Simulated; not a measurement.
We consider rock-salt BaSe, described by HSE06 (plane waves, PAW).

Numerical settings: plane-wave cutoff 460 eV, 8×8×8 k mesh, Fermi–Dirac smearing 0.01 eV, scalar-relativistic PAW data made under PBE.

Response to compression and expansion:

| V (Å³/atom) | P (GPa) | direct gap at Γ (eV) | smallest gap on the k mesh (eV) |
|---|---|---|---|
| 34.625 | 2.27 | 4.211 | 2.734 |
| 35.276 | 1.42 | 4.120 | 2.768 |
| 36.448 | 0.07 | 3.964 | 2.823 |
| 37.359 | -0.83 | 3.849 | 2.860 |
| 38.270 | -1.61 | 3.740 | 2.893 |

The fundamental gap (2.83 eV at the equilibrium volume, on the SCF mesh) lies elsewhere than Γ–Γ.

Measured, for comparison: band gap 3.42 eV (2 K, not corrected to a static lattice, indirect Γ–X, single crystal, as cited; as tabulated in Sobolev et al. (2017), doi:10.1007/s10812-017-0427-1).

Spin–orbit coupling is not included.
